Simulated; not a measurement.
Results of LDA (PAW) for cubic perovskite BaTiO3 (cubic high-temperature phase).

Settings: plane-wave cutoff 520 eV, 8×8×8 k mesh, Fermi–Dirac smearing 0.01 eV, no spin polarisation, scalar-relativistic PAW data made under PBE.

Results at a series of volumes:

```json
[
 {"V (Å³/atom)": "11.451", "E − E_lowest (meV/atom)": "29.96", "P (GPa)": "13.89"},
 {"V (Å³/atom)": "11.695", "E − E_lowest (meV/atom)": "12.82", "P (GPa)": "8.75"},
 {"V (Å³/atom)": "11.939", "E − E_lowest (meV/atom)": "3.09", "P (GPa)": "4.14"},
 {"V (Å³/atom)": "12.182", "E − E_lowest (meV/atom)": "0.00", "P (GPa)": "0.00"},
 {"V (Å³/atom)": "12.426", "E − E_lowest (meV/atom)": "2.86", "P (GPa)": "-3.70"},
 {"V (Å³/atom)": "12.670", "E − E_lowest (meV/atom)": "11.06", "P (GPa)": "-7.02"},
 {"V (Å³/atom)": "12.913", "E − E_lowest (meV/atom)": "24.03", "P (GPa)": "-9.99"}
]
```

Task: Estimate the bulk modulus from the pressures at 11.939 and 12.426 Å³/atom, and compare it with a fit to all energies.

Result: B = −V dP/dV. Between V = 11.939 and 12.426 Å³/atom, dP/dV = (-3.70 − (4.14))/(12.426 − 11.939) = -16.1 GPa per Å³/atom; at the midpoint 12.183 Å³/atom this gives B ≈ 196 GPa. The third-order Birch–Murnaghan fit gives V0 = 12.183 Å³/atom, B0 = 195 GPa, B′ = 4.5, which lies within 1 % of that estimate.

Measured, for comparison: bulk modulus 162 GPa (temperature not stated, no zero-point or thermal correction, sources range from 162 to 173; as tabulated in Matsushita et al. (2011), arXiv:1104.2769). Computed less measured: bulk modulus +20 % (+13 % to +20 % over the range).

Note: the relaxation could not lower the start's symmetry, so the cell can be a saddle point above a distorted one.

Spin–orbit coupling is not included.

The computed numbers hold no vibrational or temperature effects.
